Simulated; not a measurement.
# PH2+ (triplet): one geometry, many settings

What do other methods and options give for PH2+ (triplet) at this geometry, and how long do they take?

The runs use an electronic-structure code, Gaussian basis; the settings change from run to run.

18 further runs of the same task are left out: 5 that didn't finish, 13 set aside as unsound or not needed.

### 1 What is computed

The geometry is a PBE0/def2-TZVP stationary point (not a proven minimum).

3 atoms, charge 1, spin multiplicity 3.

Atoms are counted from 1 here; the program's logs count them from 0.

Bond lengths: P1–H2 1.416 Å, P1–H3 1.416 Å. Angles: H2–P1–H3 122.2°.

### 2 MP2 on ROHF/cc-pVDZ

File in.yaml:

```yaml
crystal:
  periodic: [false, false, false]
  atoms:
    - {symbol: P, position_ang: [0.000000, -0.041813, 0.000000]}
    - {symbol: H, position_ang: [0.000000, 0.642452, -1.239718]}
    - {symbol: H, position_ang: [0.000000, 0.642452, 1.239718]}
basis:
  gaussian: {orbitals: cc-pVDZ}
total_charge: 1
magnetization: {spin_polarized: false, initial_magnetization: 2}
correlation: {method: mp2, electrons: outside_noble_gas}
```

Launch:

```sh
> dft run in.yaml --threads 1 --pin off --events-out ev --progress --plain --max-ram 2393MiB
```

Output:

```text
Functional definition: HF
  name "HF"
  cite "Fock, Z. Phys. 61, 126 (1930) doi:10.1007/BF01340294"
  parent pbe
  exchange = exact_x
  correlation = 0
282 factors; integrals over basis functions are off by at most 1.2e-3 eV
mean field evaluation 1: about -9292.9155 eV, gradient 7.4e0 eV
mean field evaluation 2: about -9292.9167 eV, gradient 7.4e0 eV
mean field evaluation 4: about -9293.3977 eV, gradient 4.9e-1 eV
mean field evaluation 8: about -9293.4014 eV, gradient 2.8e-4 eV
mean field -9293.40143895 eV, -341.5262035878 hartree, gradient 1.3e-6 eV, S^2 2.000000; 0 other end points of the search recorded, 0 dependent functions left out
mean field evaluation 16: about -9293.4757 eV, gradient 2.2e-1 eV
5 core orbitals not correlated: weight in the atoms' cores, before any rotation towards them, 1.000 or more for the frozen orbitals, at most 0.000 for the correlated occupied ones
reference -9293.40143895 eV, -341.5262035878 hartree; 4, 2 occupied and 19, 21 virtual orbitals, 282 factors
second order -2.20952236 eV of doubles, -0.04740563 eV of singles
Total energy: -9295.65836694 eV, -341.6091441616 hartree
```

Wall time 1 s (1 thread of Intel Xeon at 2.50GHz, shared host).

### 3 CASSCF(2,4)/cc-pVDZ

in.yaml, as its differences from that of step 2:

```diff
@@ -7,5 +7,5 @@
 basis:
-  gaussian: {orbitals: cc-pVDZ}
+  gaussian: {orbitals: cc-pVDZ, fitting: {mean_field: def2-universal-jkfit}}
 total_charge: 1
 magnetization: {spin_polarized: false, initial_magnetization: 2}
-correlation: {method: mp2, electrons: outside_noble_gas}
+correlation: {active_space: {window: {electrons: 2, orbitals: 4}}}
```

Launched as before.

Output:

```text
Functional definition: HF
  name "HF"
  cite "Fock, Z. Phys. 61, 126 (1930) doi:10.1007/BF01340294"
  parent pbe
  exchange = exact_x
  correlation = 0
164 factors; integrals over basis functions are off by at most 4.0e-1 eV
mean field evaluation 1: about -9292.9168 eV, gradient 7.4e0 eV
mean field evaluation 2: about -9293.3316 eV, gradient 2.2e0 eV
mean field evaluation 4: about -9293.4014 eV, gradient 1.2e-1 eV
mean field -9293.40163683 eV, -341.5262108597 hartree, gradient 9.2e-7 eV, S^2 2.000000; 0 other end points of the search recorded, 0 dependent functions left out
reference -9293.40163683 eV, -341.5262108597 hartree; 9, 7 occupied and 19, 21 virtual orbitals, 164 factors
state -9293.51699687 eV, -341.5304502627 hartree
Total energy: -9293.51699687 eV, -341.5304502627 hartree
```

It took 0.79 s on 1 thread of Intel Xeon at 2.50GHz, shared host.

From the report: 16 determinants; active occupations 1.00, 1.00, 0.00, 0.00.

### 4 CASSCF(2,7)/def2-SVP

File in.yaml:

```yaml
crystal:
  periodic: [false, false, false]
  atoms:
    - {symbol: P, position_ang: [0.000000, -0.041813, 0.000000]}
    - {symbol: H, position_ang: [0.000000, 0.642452, -1.239718]}
    - {symbol: H, position_ang: [0.000000, 0.642452, 1.239718]}
basis:
  gaussian: {orbitals: def2-SVP}
total_charge: 1
magnetization: {spin_polarized: false, initial_magnetization: 2}
hamiltonian: {pseudopotentials: {relativity: none}}
correlation: {active_space: {window: {electrons: 2, orbitals: 7}}}
scf: {lower_state_search: full}
```

The command is unchanged.

Output:

```text
Functional definition: HF
  name "HF"
  cite "Fock, Z. Phys. 61, 126 (1930) doi:10.1007/BF01340294"
  parent pbe
  exchange = exact_x
  correlation = 0
264 factors; integrals over basis functions are off by at most 9.1e-4 eV
mean field evaluation 1: about -9289.9829 eV, gradient 7.3e0 eV
mean field evaluation 2: about -9289.9839 eV, gradient 7.3e0 eV
mean field evaluation 4: about -9290.4406 eV, gradient 4.6e-1 eV
mean field evaluation 8: about -9290.4441 eV, gradient 1.4e-4 eV
mean field evaluation 16: about -9275.1405 eV, gradient 3.7e1 eV
mean field evaluation 32: about -9290.4441 eV, gradient 1.4e-4 eV
mean field evaluation 64: about -9290.4441 eV, gradient 1.3e-6 eV
mean field -9290.44414671 eV, -341.4175251024 hartree, gradient 2.4e-6 eV, S^2 2.000000; 5 other end points of the search recorded, 0 dependent functions left out
reference -9290.44414671 eV, -341.4175251024 hartree; 9, 7 occupied and 19, 21 virtual orbitals, 264 factors
state -9290.59354276 eV, -341.4230153060 hartree
Total energy: -9290.59354276 eV, -341.4230153060 hartree
```

It took 3.5 s on 1 thread of Intel Xeon at 2.50GHz, shared host.

From the report: 49 determinants; active occupations 1.00, 1.00, 0.00, 0.00, 0.00, 0.00, 0.00.

### 5 CCSDT(Q) on ROHF/cc-pVDZ

File in.yaml:

```yaml
crystal:
  periodic: [false, false, false]
  atoms:
    - {symbol: P, position_ang: [0.000000, -0.041813, 0.000000]}
    - {symbol: H, position_ang: [0.000000, 0.642452, -1.239718]}
    - {symbol: H, position_ang: [0.000000, 0.642452, 1.239718]}
basis:
  gaussian: {orbitals: cc-pVDZ}
total_charge: 1
magnetization: {spin_polarized: false, initial_magnetization: 2}
correlation: {method: ccsdt_q, electrons: valence, diis_vectors: 4}
output: {forces: true}
```

Launched as before.

Output (excerpt; [...] marks lines left out):

```text
Functional definition: HF
  name "HF"
  cite "Fock, Z. Phys. 61, 126 (1930) doi:10.1007/BF01340294"
  parent pbe
[...]
497 factors; integrals over basis functions are off by at most 2.1e-7 eV
[...]
mean field -9293.40145623 eV, -341.5262042229 hartree, gradient 1.1e-6 eV, S^2 2.000000; 0 other end points of the search recorded, 0 dependent functions left out
5 core orbitals not correlated: weight in the atoms' cores, before any rotation towards them, 1.000 or more for the frozen orbitals, at most 0.000 for the correlated occupied ones
reference -9293.40145623 eV, -341.5262042229 hartree; 4, 2 occupied and 19, 21 virtual orbitals, 497 factors
second order -2.20953542 eV of doubles, -0.04740589 eV of singles
cycle   1  -2.70222791 eV  change   -4.4e-1 eV  update   5.2e-2
[...]
cycle  13  -2.95236725 eV  change   -1.3e-7 eV  update   3.3e-7
perturbative correction -0.00128260 eV, -0.0000471345 hartree
[...]
Total energy: -9296.35510608 eV, -341.6347488526 hartree
Atom 0 at     0.000000    -0.041813     0.000000 Å, force     0.000000    -0.122499    -0.000000 eV/Å
Atom 1 at     0.000000     0.642452    -1.239718 Å, force    -0.000000     0.061249    -0.139415 eV/Å
Atom 2 at     0.000000     0.642452     1.239718 Å, force     0.000000     0.061249     0.139415 eV/Å
Dipole moment:     0.000000     0.113888     0.000000 e Å
```

It took 28 s on 1 thread of Intel Xeon at 2.50GHz, shared host.

From the report: correlation -2.9536 eV; T1 0.020; largest double amplitude 0.05.

### 6 CCSD(T) on UHF/aug-cc-pVDZ

File in.yaml:

```yaml
crystal:
  periodic: [false, false, false]
  atoms:
    - {symbol: P, position_ang: [0.000000, -0.041813, 0.000000]}
    - {symbol: H, position_ang: [0.000000, 0.642452, -1.239718]}
    - {symbol: H, position_ang: [0.000000, 0.642452, 1.239718]}
basis:
  gaussian: {orbitals: aug-cc-pVDZ}
total_charge: 1
magnetization: {spin_polarized: true, initial_magnetization: 2}
correlation: {method: ccsd_t, electrons: outside_noble_gas}
accuracy: high
output: {forces: true}
```

The command is unchanged.

Output (excerpt; [...] marks lines left out):

```text
Functional definition: HF
  name "HF"
  cite "Fock, Z. Phys. 61, 126 (1930) doi:10.1007/BF01340294"
  parent pbe
[...]
820 factors; integrals over basis functions are off by at most 3.3e-9 eV
[...]
mean field -9293.51520921 eV, -341.5303845676 hartree, gradient 1.1e-8 eV, S^2 2.007914; 0 other end points of the search recorded, 0 dependent functions left out
5 core orbitals not correlated: weight in the atoms' cores, before any rotation towards them, 1.000 or more for the frozen orbitals, at most 0.000 for the correlated occupied ones
reference -9293.51520921 eV, -341.5303845676 hartree; 4, 2 occupied and 36, 38 virtual orbitals, 820 factors
second order -2.24140109 eV of doubles, -0.00000000 eV of singles
cycle   1  -2.68910825 eV  change   -4.5e-1 eV  update   5.0e-2
[...]
cycle  20  -2.87353215 eV  change   2.4e-10 eV  update  4.1e-10
perturbative correction -0.06452948 eV, -0.0023714146 hartree
[...]
Total energy: -9296.45327084 eV, -341.6383563410 hartree
Atom 0 at     0.000000    -0.041813     0.000000 Å, force    -0.000000    -0.174570     0.000000 eV/Å
Atom 1 at     0.000000     0.642452    -1.239718 Å, force     0.000000     0.087285    -0.187546 eV/Å
Atom 2 at     0.000000     0.642452     1.239718 Å, force    -0.000000     0.087285     0.187546 eV/Å
Dipole moment:     0.000000     0.102423     0.000000 e Å
```

Wall time 12 s (1 thread of Intel Xeon at 2.50GHz, shared host).

From the report: ⟨S²⟩ of the determinant 2.008 (pure triplet: 2.00); correlation -2.9381 eV; T1 0.015; largest double amplitude 0.04.

### 7 All runs side by side

Where basis and cores are those of an earlier FCI/cc-pVDZ run (-9296.3553 eV), and the state is the same kind, the miss against it is given.

| level | correlated | functions | energy (eV) | from FCI (meV) | time |
| --- | --- | --- | --- | --- | --- |
| MP2 on ROHF/cc-pVDZ | outside noble gas | 28 | -9295.6584 | 696.9 | 1 s |
| CASSCF(2,4)/cc-pVDZ |  | 28 | -9293.5170 | 2838.3 | 0.79 s |
| CASSCF(2,7)/def2-SVP |  | 28 | -9290.5935 |  | 3.5 s |
| CCSDT(Q) on ROHF/cc-pVDZ | valence | 28 | -9296.3551 | 0.2 | 28 s |
| CCSD(T) on UHF/aug-cc-pVDZ | outside noble gas | 45 | -9296.4533 |  | 12 s |

### 8 Outcome

```
quantity                           value
    runs                               5
quickest     CASSCF(2,4)/cc-pVDZ, 0.79 s
 slowest  CCSDT(Q) on ROHF/cc-pVDZ, 28 s
```

What this shows: Total energies in different bases, with other cores or another treatment of relativity can't be set against each other. CCSDT(Q) on ROHF/cc-pVDZ took 35 times as long as CASSCF(2,4)/cc-pVDZ; the jobs differ in more than the method. Among the correlated runs with a miss given, it spans +0 to +697 meV. Hartree-Fock, CASSCF and CASCI lack dynamic correlation by design.
